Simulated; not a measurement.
# CH6Si (singlet): HSE06, B2PLYP, RKS PBE0 over a scan of the distance C1–H5 along a hydrogen transfer, cc-pVDZ

How well do these functionals follow the top wave-function level for CH6Si (singlet) over a scan of the distance C1–H5 along a hydrogen transfer?

Computed with an electronic-structure code, Gaussian basis. Level: cc-pVDZ, all electrons in the functionals, frozen cores in the correlation of double hybrids and RPA.

The runs, in order: HSE06, B2PLYP, RKS PBE0, at 1.013 Å; 1.090 Å; 1.144 Å; 1.198 Å; 1.252 Å; 1.306 Å; 1.361 Å; 1.415 Å; 1.469 Å.

2 further runs of the same task are left out: 2 that didn't finish.

## Step 1: The system

The geometry derives from fragments relaxed apart (PBE0/def2-TZVP) and kept rigid, so it is no stationary point. A hydrogen atom is moved between rigid fragments.

8 atoms, charge 0, spin multiplicity 1.

Atoms are counted from 1 here; the program's logs count them from 0.

Bond lengths: C1–H2 1.090 Å, C1–H3 1.090 Å, C1–H4 1.090 Å, C1–H5 1.090 Å, Si6–H7 1.526 Å, Si6–H8 1.526 Å. Angles: H2–C1–H3 109.5°, H2–C1–H4 109.5°, H2–C1–H5 109.5°, H3–C1–H4 109.5°, H3–C1–H5 109.5°, H4–C1–H5 109.5°, H7–Si6–H8 91.2°.

No dispersion term is added. HSE06 is the plane-wave form.

The geometry shown and the zero of energy belong to the point 1.090 Å. The yardstick, UCCSD(T), and other wave-function levels (R restricted, U unrestricted, valence and pair active spaces) come from earlier runs.

## Step 2: HSE06, 1.013 Å

The input, in.yaml:

```yaml
crystal:
  periodic: [false, false, false]
  atoms:
    - {symbol: C, position_ang: [-1.922722, 0.038195, -0.000001]}
    - {symbol: H, position_ang: [-2.285928, 1.065495, 0.000000]}
    - {symbol: H, position_ang: [-2.285928, -0.475456, 0.889668]}
    - {symbol: H, position_ang: [-2.285927, -0.475456, -0.889669]}
    - {symbol: H, position_ang: [-0.909722, 0.038195, 0.000000]}
    - {symbol: Si, position_ang: [0.986278, 0.038195, 0.000000]}
    - {symbol: H, position_ang: [1.598458, -0.836090, 1.090013]}
    - {symbol: H, position_ang: [1.598459, -0.836089, -1.090012]}
basis:
  gaussian: {orbitals: cc-pVDZ}
magnetization: {spin_polarized: true, initial_magnetization: 0}
hamiltonian: {xc: {name: HSE06}}
```

Launch:

```console
$ dft run in.yaml --threads 1 --pin off --events-out ev --progress --plain --max-ram 2393MiB
```

The log of the run (excerpt; [...] marks lines left out):

```text
Functional definition: HSE06
  name "HSE06"
  cite "Heyd, Scuseria & Ernzerhof, J. Chem. Phys. 118, 8207 (2003) doi:10.1063/1.1564060"
  cite "Krukau, Vydrov, Izmaylov & Scuseria, J. Chem. Phys. 125, 224106 (2006) doi:10.1063/1.2404663"
  cite "Heyd & Scuseria, J. Chem. Phys. 120, 7274 (2004) doi:10.1063/1.1668634"
  cite "Ernzerhof & Perdew, J. Chem. Phys. 109, 3313 (1998) doi:10.1063/1.476928"
  cite "Perdew, Burke & Ernzerhof, Phys. Rev. Lett. 77, 3865 (1996) doi:10.1103/PhysRevLett.77.3865"
  parent pbe
[...]
  # The whole range is PBE's own exchange, as in plane waves. The composition of these papers is wPBEh.
[...]
572 factors; integrals over basis functions are off by at most 1.2e-3 eV
67 factors; integrals over basis functions are off by at most 9.7e-7 eV
[...]
mean field -9004.35049877 eV, -330.9037774617 hartree, gradient 8.8e-6 eV, S^2 0.000000; 1 other end points of the search recorded, 0 dependent functions left out
reference -9004.35053419 eV, -330.9037787636 hartree; 13, 13 occupied and 49, 49 virtual orbitals, 572 factors
Total energy: -9004.35053419 eV, -330.9037787636 hartree
```

It took 6.5 s on 1 thread of Intel Xeon Platinum 8259CL at 2.50GHz, shared host.

From the report: ⟨S²⟩ of the determinant 0.000 (pure singlet: 0.00).

## Step 3: HSE06, 1.090 Å

The input, in.yaml:

```yaml
crystal:
  periodic: [false, false, false]
  atoms:
    - {symbol: C, position_ang: [-1.924395, 0.038195, -0.000001]}
    - {symbol: H, position_ang: [-2.287601, 1.065495, 0.000000]}
    - {symbol: H, position_ang: [-2.287601, -0.475456, 0.889668]}
    - {symbol: H, position_ang: [-2.287601, -0.475456, -0.889669]}
    - {symbol: H, position_ang: [-0.834779, 0.038195, 0.000000]}
    - {symbol: Si, position_ang: [0.984605, 0.038195, 0.000000]}
    - {symbol: H, position_ang: [1.596785, -0.836090, 1.090013]}
    - {symbol: H, position_ang: [1.596785, -0.836089, -1.090012]}
basis:
  gaussian: {orbitals: cc-pVDZ}
magnetization: {spin_polarized: true, initial_magnetization: 0}
hamiltonian: {xc: {name: HSE06}}
```

The command is unchanged.

The log of the run (excerpt; [...] marks lines left out):

```text
Functional definition: HSE06
  name "HSE06"
  cite "Heyd, Scuseria & Ernzerhof, J. Chem. Phys. 118, 8207 (2003) doi:10.1063/1.1564060"
  cite "Krukau, Vydrov, Izmaylov & Scuseria, J. Chem. Phys. 125, 224106 (2006) doi:10.1063/1.2404663"
  cite "Heyd & Scuseria, J. Chem. Phys. 120, 7274 (2004) doi:10.1063/1.1668634"
  cite "Ernzerhof & Perdew, J. Chem. Phys. 109, 3313 (1998) doi:10.1063/1.476928"
[...]
570 factors; integrals over basis functions are off by at most 1.4e-3 eV
67 factors; integrals over basis functions are off by at most 9.7e-7 eV
[...]
mean field -9004.48263717 eV, -330.9086334584 hartree, gradient 8.5e-6 eV, S^2 0.000000; 1 other end points of the search recorded, 0 dependent functions left out
reference -9004.48267256 eV, -330.9086347589 hartree; 13, 13 occupied and 49, 49 virtual orbitals, 570 factors
Total energy: -9004.48267256 eV, -330.9086347589 hartree
```

Wall time 5.5 s (1 thread of Intel Xeon Platinum 8259CL at 2.50GHz, shared host).

From the report: ⟨S²⟩ of the determinant 0.000 (pure singlet: 0.00).

## Step 4: HSE06, 1.144 Å

The input, in.yaml:

```yaml
crystal:
  periodic: [false, false, false]
  atoms:
    - {symbol: C, position_ang: [-1.925583, 0.038195, -0.000001]}
    - {symbol: H, position_ang: [-2.288789, 1.065495, 0.000000]}
    - {symbol: H, position_ang: [-2.288789, -0.475456, 0.889668]}
    - {symbol: H, position_ang: [-2.288789, -0.475456, -0.889669]}
    - {symbol: H, position_ang: [-0.781583, 0.038195, 0.000000]}
    - {symbol: Si, position_ang: [0.983417, 0.038195, 0.000000]}
    - {symbol: H, position_ang: [1.595597, -0.836090, 1.090013]}
    - {symbol: H, position_ang: [1.595597, -0.836089, -1.090012]}
basis:
  gaussian: {orbitals: cc-pVDZ}
magnetization: {spin_polarized: true, initial_magnetization: 0}
hamiltonian: {xc: {name: HSE06}}
```

Same command.

The log of the run (excerpt; [...] marks lines left out):

```text
Functional definition: HSE06
  name "HSE06"
  cite "Heyd, Scuseria & Ernzerhof, J. Chem. Phys. 118, 8207 (2003) doi:10.1063/1.1564060"
  cite "Krukau, Vydrov, Izmaylov & Scuseria, J. Chem. Phys. 125, 224106 (2006) doi:10.1063/1.2404663"
  cite "Heyd & Scuseria, J. Chem. Phys. 120, 7274 (2004) doi:10.1063/1.1668634"
  cite "Ernzerhof & Perdew, J. Chem. Phys. 109, 3313 (1998) doi:10.1063/1.476928"
[...]
570 factors; integrals over basis functions are off by at most 1.4e-3 eV
67 factors; integrals over basis functions are off by at most 9.7e-7 eV
[...]
mean field -9004.44700323 eV, -330.9073239352 hartree, gradient 8.1e-6 eV, S^2 0.000000; 1 other end points of the search recorded, 0 dependent functions left out
reference -9004.44703858 eV, -330.9073252346 hartree; 13, 13 occupied and 49, 49 virtual orbitals, 570 factors
Total energy: -9004.44703858 eV, -330.9073252346 hartree
```

It took 3.9 s on 1 thread of Intel Xeon Platinum 8259CL at 2.50GHz, shared host.

From the report: ⟨S²⟩ of the determinant 0.000 (pure singlet: 0.00).

From 1.090 Å: +3.4 kJ/mol.

## Step 5: HSE06, 1.198 Å

The input, in.yaml:

```yaml
crystal:
  periodic: [false, false, false]
  atoms:
    - {symbol: C, position_ang: [-1.926763, 0.038195, -0.000001]}
    - {symbol: H, position_ang: [-2.289969, 1.065495, 0.000000]}
    - {symbol: H, position_ang: [-2.289969, -0.475456, 0.889668]}
    - {symbol: H, position_ang: [-2.289968, -0.475456, -0.889669]}
    - {symbol: H, position_ang: [-0.728763, 0.038195, 0.000000]}
    - {symbol: Si, position_ang: [0.982237, 0.038195, 0.000000]}
    - {symbol: H, position_ang: [1.594417, -0.836090, 1.090013]}
    - {symbol: H, position_ang: [1.594418, -0.836089, -1.090012]}
basis:
  gaussian: {orbitals: cc-pVDZ}
magnetization: {spin_polarized: true, initial_magnetization: 0}
hamiltonian: {xc: {name: HSE06}}
```

Same command.

The log of the run (excerpt; [...] marks lines left out):

```text
Functional definition: HSE06
  name "HSE06"
  cite "Heyd, Scuseria & Ernzerhof, J. Chem. Phys. 118, 8207 (2003) doi:10.1063/1.1564060"
  cite "Krukau, Vydrov, Izmaylov & Scuseria, J. Chem. Phys. 125, 224106 (2006) doi:10.1063/1.2404663"
  cite "Heyd & Scuseria, J. Chem. Phys. 120, 7274 (2004) doi:10.1063/1.1668634"
  cite "Ernzerhof & Perdew, J. Chem. Phys. 109, 3313 (1998) doi:10.1063/1.476928"
[...]
571 factors; integrals over basis functions are off by at most 1.2e-3 eV
67 factors; integrals over basis functions are off by at most 9.7e-7 eV
[...]
mean field -9004.33822889 eV, -330.9033265522 hartree, gradient 2.3e-6 eV, S^2 0.000000; 1 other end points of the search recorded, 0 dependent functions left out
reference -9004.33826422 eV, -330.9033278503 hartree; 13, 13 occupied and 49, 49 virtual orbitals, 571 factors
Total energy: -9004.33826422 eV, -330.9033278503 hartree
```

Wall time 5 s (1 thread of Intel Xeon Platinum 8259CL at 2.50GHz, shared host).

From the report: ⟨S²⟩ of the determinant 0.000 (pure singlet: 0.00).

From 1.090 Å: +13.9 kJ/mol.

## Step 6: HSE06, 1.252 Å

The input, in.yaml:

```yaml
crystal:
  periodic: [false, false, false]
  atoms:
    - {symbol: C, position_ang: [-1.927942, 0.038195, -0.000001]}
    - {symbol: H, position_ang: [-2.291148, 1.065495, 0.000000]}
    - {symbol: H, position_ang: [-2.291148, -0.475456, 0.889668]}
    - {symbol: H, position_ang: [-2.291148, -0.475456, -0.889669]}
    - {symbol: H, position_ang: [-0.675942, 0.038195, 0.000000]}
    - {symbol: Si, position_ang: [0.981058, 0.038195, 0.000000]}
    - {symbol: H, position_ang: [1.593238, -0.836090, 1.090013]}
    - {symbol: H, position_ang: [1.593238, -0.836089, -1.090012]}
basis:
  gaussian: {orbitals: cc-pVDZ}
magnetization: {spin_polarized: true, initial_magnetization: 0}
hamiltonian: {xc: {name: HSE06}}
```

Launched as before.

The log of the run (excerpt; [...] marks lines left out):

```text
Functional definition: HSE06
  name "HSE06"
  cite "Heyd, Scuseria & Ernzerhof, J. Chem. Phys. 118, 8207 (2003) doi:10.1063/1.1564060"
  cite "Krukau, Vydrov, Izmaylov & Scuseria, J. Chem. Phys. 125, 224106 (2006) doi:10.1063/1.2404663"
  cite "Heyd & Scuseria, J. Chem. Phys. 120, 7274 (2004) doi:10.1063/1.1668634"
  cite "Ernzerhof & Perdew, J. Chem. Phys. 109, 3313 (1998) doi:10.1063/1.476928"
[...]
572 factors; integrals over basis functions are off by at most 1.2e-3 eV
67 factors; integrals over basis functions are off by at most 9.7e-7 eV
[...]
mean field -9004.17613429 eV, -330.8973696852 hartree, gradient 2.0e-6 eV, S^2 0.000000; 1 other end points of the search recorded, 0 dependent functions left out
reference -9004.17616957 eV, -330.8973709819 hartree; 13, 13 occupied and 49, 49 virtual orbitals, 572 factors
Total energy: -9004.17616957 eV, -330.8973709819 hartree
```

Wall time 5.5 s (1 thread of Intel Xeon Platinum 8259CL at 2.50GHz, shared host).

From the report: ⟨S²⟩ of the determinant 0.000 (pure singlet: 0.00).

From 1.090 Å: +29.6 kJ/mol.

## Step 7: HSE06, 1.306 Å

The input, in.yaml:

```yaml
crystal:
  periodic: [false, false, false]
  atoms:
    - {symbol: C, position_ang: [-1.929122, 0.038195, -0.000001]}
    - {symbol: H, position_ang: [-2.292328, 1.065495, 0.000000]}
    - {symbol: H, position_ang: [-2.292328, -0.475456, 0.889668]}
    - {symbol: H, position_ang: [-2.292327, -0.475456, -0.889669]}
    - {symbol: H, position_ang: [-0.623122, 0.038195, 0.000000]}
    - {symbol: Si, position_ang: [0.979878, 0.038195, 0.000000]}
    - {symbol: H, position_ang: [1.592058, -0.836090, 1.090013]}
    - {symbol: H, position_ang: [1.592059, -0.836089, -1.090012]}
basis:
  gaussian: {orbitals: cc-pVDZ}
magnetization: {spin_polarized: true, initial_magnetization: 0}
hamiltonian: {xc: {name: HSE06}}
```

Same command.

The log of the run (excerpt; [...] marks lines left out):

```text
Functional definition: HSE06
  name "HSE06"
  cite "Heyd, Scuseria & Ernzerhof, J. Chem. Phys. 118, 8207 (2003) doi:10.1063/1.1564060"
  cite "Krukau, Vydrov, Izmaylov & Scuseria, J. Chem. Phys. 125, 224106 (2006) doi:10.1063/1.2404663"
  cite "Heyd & Scuseria, J. Chem. Phys. 120, 7274 (2004) doi:10.1063/1.1668634"
  cite "Ernzerhof & Perdew, J. Chem. Phys. 109, 3313 (1998) doi:10.1063/1.476928"
[...]
572 factors; integrals over basis functions are off by at most 1.3e-3 eV
67 factors; integrals over basis functions are off by at most 9.7e-7 eV
[...]
mean field -9003.97377340 eV, -330.8899330598 hartree, gradient 2.5e-6 eV, S^2 0.000000; 1 other end points of the search recorded, 0 dependent functions left out
reference -9003.97380865 eV, -330.8899343552 hartree; 13, 13 occupied and 49, 49 virtual orbitals, 572 factors
Total energy: -9003.97380865 eV, -330.8899343552 hartree
```

Run time: 4.8 s. Hardware: 1 thread of Intel Xeon Platinum 8259CL at 2.50GHz, shared host.

From the report: ⟨S²⟩ of the determinant 0.000 (pure singlet: 0.00).

From 1.090 Å: +49.1 kJ/mol.

## Step 8: HSE06, 1.361 Å

The input, in.yaml:

```yaml
crystal:
  periodic: [false, false, false]
  atoms:
    - {symbol: C, position_ang: [-1.930323, 0.038195, -0.000001]}
    - {symbol: H, position_ang: [-2.293529, 1.065495, 0.000000]}
    - {symbol: H, position_ang: [-2.293529, -0.475456, 0.889668]}
    - {symbol: H, position_ang: [-2.293529, -0.475456, -0.889669]}
    - {symbol: H, position_ang: [-0.569323, 0.038195, 0.000000]}
    - {symbol: Si, position_ang: [0.978677, 0.038195, 0.000000]}
    - {symbol: H, position_ang: [1.590857, -0.836090, 1.090013]}
    - {symbol: H, position_ang: [1.590857, -0.836089, -1.090012]}
basis:
  gaussian: {orbitals: cc-pVDZ}
magnetization: {spin_polarized: true, initial_magnetization: 0}
hamiltonian: {xc: {name: HSE06}}
```

Same command.

The log of the run (excerpt; [...] marks lines left out):

```text
Functional definition: HSE06
  name "HSE06"
  cite "Heyd, Scuseria & Ernzerhof, J. Chem. Phys. 118, 8207 (2003) doi:10.1063/1.1564060"
  cite "Krukau, Vydrov, Izmaylov & Scuseria, J. Chem. Phys. 125, 224106 (2006) doi:10.1063/1.2404663"
  cite "Heyd & Scuseria, J. Chem. Phys. 120, 7274 (2004) doi:10.1063/1.1668634"
  cite "Ernzerhof & Perdew, J. Chem. Phys. 109, 3313 (1998) doi:10.1063/1.476928"
[...]
574 factors; integrals over basis functions are off by at most 1.2e-3 eV
67 factors; integrals over basis functions are off by at most 9.7e-7 eV
[...]
mean field -9003.73617860 eV, -330.8812016119 hartree, gradient 9.4e-6 eV, S^2 0.089830; 3 other end points of the search recorded, 0 dependent functions left out
reference -9003.73621395 eV, -330.8812029110 hartree; 13, 13 occupied and 49, 49 virtual orbitals, 574 factors
Total energy: -9003.73621395 eV, -330.8812029110 hartree
```

Wall time 11 s (1 thread of Intel Xeon Platinum 8259CL at 2.50GHz, shared host).

From the report: ⟨S²⟩ of the determinant 0.090 (pure singlet: 0.00).

From 1.090 Å: +72.0 kJ/mol.

## Step 9: HSE06, 1.415 Å

The input, in.yaml:

```yaml
crystal:
  periodic: [false, false, false]
  atoms:
    - {symbol: C, position_ang: [-1.931503, 0.038195, -0.000001]}
    - {symbol: H, position_ang: [-2.294709, 1.065495, 0.000000]}
    - {symbol: H, position_ang: [-2.294709, -0.475456, 0.889668]}
    - {symbol: H, position_ang: [-2.294708, -0.475456, -0.889669]}
    - {symbol: H, position_ang: [-0.516503, 0.038195, 0.000000]}
    - {symbol: Si, position_ang: [0.977497, 0.038195, 0.000000]}
    - {symbol: H, position_ang: [1.589677, -0.836090, 1.090013]}
    - {symbol: H, position_ang: [1.589678, -0.836089, -1.090012]}
basis:
  gaussian: {orbitals: cc-pVDZ}
magnetization: {spin_polarized: true, initial_magnetization: 0}
hamiltonian: {xc: {name: HSE06}}
```

Same command.

The log of the run (excerpt; [...] marks lines left out):

```text
Functional definition: HSE06
  name "HSE06"
  cite "Heyd, Scuseria & Ernzerhof, J. Chem. Phys. 118, 8207 (2003) doi:10.1063/1.1564060"
  cite "Krukau, Vydrov, Izmaylov & Scuseria, J. Chem. Phys. 125, 224106 (2006) doi:10.1063/1.2404663"
  cite "Heyd & Scuseria, J. Chem. Phys. 120, 7274 (2004) doi:10.1063/1.1668634"
  cite "Ernzerhof & Perdew, J. Chem. Phys. 109, 3313 (1998) doi:10.1063/1.476928"
[...]
574 factors; integrals over basis functions are off by at most 1.2e-3 eV
67 factors; integrals over basis functions are off by at most 9.7e-7 eV
[...]
mean field -9003.48621518 eV, -330.8720156257 hartree, gradient 1.6e-5 eV, S^2 0.239106; 3 other end points of the search recorded, 0 dependent functions left out
reference -9003.48625066 eV, -330.8720169295 hartree; 13, 13 occupied and 49, 49 virtual orbitals, 574 factors
Total energy: -9003.48625066 eV, -330.8720169295 hartree
```

Run time: 9 s. Hardware: 1 thread of Intel Xeon Platinum 8259CL at 2.50GHz, shared host.

From the report: ⟨S²⟩ of the determinant 0.239 (pure singlet: 0.00).

From 1.090 Å: +96.1 kJ/mol.

## Step 10: HSE06, 1.469 Å

The input, in.yaml:

```yaml
crystal:
  periodic: [false, false, false]
  atoms:
    - {symbol: C, position_ang: [-1.932682, 0.038195, -0.000001]}
    - {symbol: H, position_ang: [-2.295888, 1.065495, 0.000000]}
    - {symbol: H, position_ang: [-2.295888, -0.475456, 0.889668]}
    - {symbol: H, position_ang: [-2.295888, -0.475456, -0.889669]}
    - {symbol: H, position_ang: [-0.463682, 0.038195, 0.000000]}
    - {symbol: Si, position_ang: [0.976318, 0.038195, 0.000000]}
    - {symbol: H, position_ang: [1.588498, -0.836090, 1.090013]}
    - {symbol: H, position_ang: [1.588498, -0.836089, -1.090012]}
basis:
  gaussian: {orbitals: cc-pVDZ}
magnetization: {spin_polarized: true, initial_magnetization: 0}
hamiltonian: {xc: {name: HSE06}}
```

Launched as before.

The log of the run (excerpt; [...] marks lines left out):

```text
Functional definition: HSE06
  name "HSE06"
  cite "Heyd, Scuseria & Ernzerhof, J. Chem. Phys. 118, 8207 (2003) doi:10.1063/1.1564060"
  cite "Krukau, Vydrov, Izmaylov & Scuseria, J. Chem. Phys. 125, 224106 (2006) doi:10.1063/1.2404663"
  cite "Heyd & Scuseria, J. Chem. Phys. 120, 7274 (2004) doi:10.1063/1.1668634"
  cite "Ernzerhof & Perdew, J. Chem. Phys. 109, 3313 (1998) doi:10.1063/1.476928"
[...]
574 factors; integrals over basis functions are off by at most 1.2e-3 eV
67 factors; integrals over basis functions are off by at most 9.7e-7 eV
[...]
mean field -9003.22229280 eV, -330.8623166571 hartree, gradient 1.8e-5 eV, S^2 0.382485; 3 other end points of the search recorded, 0 dependent functions left out
reference -9003.22232839 eV, -330.8623179650 hartree; 13, 13 occupied and 49, 49 virtual orbitals, 574 factors
Total energy: -9003.22232839 eV, -330.8623179650 hartree
```

Run time: 6.5 s. Hardware: 1 thread of Intel Xeon Platinum 8259CL at 2.50GHz, shared host.

From the report: ⟨S²⟩ of the determinant 0.382 (pure singlet: 0.00).

From 1.090 Å: +121.6 kJ/mol.

## Step 11: B2PLYP, 1.013 Å

The input, in.yaml:

```yaml
crystal:
  periodic: [false, false, false]
  atoms:
    - {symbol: C, position_ang: [-1.922722, 0.038195, -0.000001]}
    - {symbol: H, position_ang: [-2.285928, 1.065495, 0.000000]}
    - {symbol: H, position_ang: [-2.285928, -0.475456, 0.889668]}
    - {symbol: H, position_ang: [-2.285927, -0.475456, -0.889669]}
    - {symbol: H, position_ang: [-0.909722, 0.038195, 0.000000]}
    - {symbol: Si, position_ang: [0.986278, 0.038195, 0.000000]}
    - {symbol: H, position_ang: [1.598458, -0.836090, 1.090013]}
    - {symbol: H, position_ang: [1.598459, -0.836089, -1.090012]}
basis:
  gaussian: {orbitals: cc-pVDZ}
magnetization: {spin_polarized: true, initial_magnetization: 0}
hamiltonian: {xc: {name: B2PLYP}}
correlation: {electrons: outside_noble_gas}
```

Same command.

The log of the run (excerpt; [...] marks lines left out):

```text
Functional definition: B2PLYP
  name "B2PLYP"
  cite "Grimme, J. Chem. Phys. 124, 034108 (2006) doi:10.1063/1.2148954"
  cite "Becke, Phys. Rev. A 38, 3098 (1988) doi:10.1103/PhysRevA.38.3098"
  cite "Lee, Yang & Parr, Phys. Rev. B 37, 785 (1988) doi:10.1103/PhysRevB.37.785"
[...]
572 factors; integrals over basis functions are off by at most 1.2e-3 eV
[...]
mean field -9002.09487435 eV, -330.8208847934 hartree, gradient 2.0e-6 eV, S^2 0.000000; 2 other end points of the search recorded, 0 dependent functions left out
6 core orbitals not correlated: weight in the atoms' cores, before any rotation towards them, 1.000 or more for the frozen orbitals, at most 0.000 for the correlated occupied ones
reference -9002.09502770 eV, -330.8208904288 hartree; 7, 7 occupied and 49, 49 virtual orbitals, 572 factors
second order -8.64347491 eV of doubles, -0.00000000 eV of singles
Total energy: -9004.42876593 eV, -330.9066537267 hartree
```

It took 7.5 s on 1 thread of Intel Xeon Platinum 8259CL at 2.50GHz, shared host.

From the report: ⟨S²⟩ of the determinant 0.000 (pure singlet: 0.00).

## Step 12: B2PLYP, 1.090 Å

The input, in.yaml:

```yaml
crystal:
  periodic: [false, false, false]
  atoms:
    - {symbol: C, position_ang: [-1.924395, 0.038195, -0.000001]}
    - {symbol: H, position_ang: [-2.287601, 1.065495, 0.000000]}
    - {symbol: H, position_ang: [-2.287601, -0.475456, 0.889668]}
    - {symbol: H, position_ang: [-2.287601, -0.475456, -0.889669]}
    - {symbol: H, position_ang: [-0.834779, 0.038195, 0.000000]}
    - {symbol: Si, position_ang: [0.984605, 0.038195, 0.000000]}
    - {symbol: H, position_ang: [1.596785, -0.836090, 1.090013]}
    - {symbol: H, position_ang: [1.596785, -0.836089, -1.090012]}
basis:
  gaussian: {orbitals: cc-pVDZ}
magnetization: {spin_polarized: true, initial_magnetization: 0}
hamiltonian: {xc: {name: B2PLYP}}
correlation: {electrons: outside_noble_gas}
```

Launched as before.

The log of the run (excerpt; [...] marks lines left out):

```text
Functional definition: B2PLYP
  name "B2PLYP"
  cite "Grimme, J. Chem. Phys. 124, 034108 (2006) doi:10.1063/1.2148954"
  cite "Becke, Phys. Rev. A 38, 3098 (1988) doi:10.1103/PhysRevA.38.3098"
  cite "Lee, Yang & Parr, Phys. Rev. B 37, 785 (1988) doi:10.1103/PhysRevB.37.785"
[...]
570 factors; integrals over basis functions are off by at most 1.4e-3 eV
[...]
mean field -9002.18028481 eV, -330.8240235698 hartree, gradient 6.1e-6 eV, S^2 0.000000; 2 other end points of the search recorded, 0 dependent functions left out
6 core orbitals not correlated: weight in the atoms' cores, before any rotation towards them, 1.000 or more for the frozen orbitals, at most 0.000 for the correlated occupied ones
reference -9002.18043834 eV, -330.8240292120 hartree; 7, 7 occupied and 49, 49 virtual orbitals, 570 factors
second order -8.74564843 eV of doubles, -0.00000000 eV of singles
Total energy: -9004.54176342 eV, -330.9108063081 hartree
```

Wall time 5.5 s (1 thread of Intel Xeon Platinum 8259CL at 2.50GHz, shared host).

From the report: ⟨S²⟩ of the determinant 0.000 (pure singlet: 0.00).

(Part 1 of 3 ends here.)
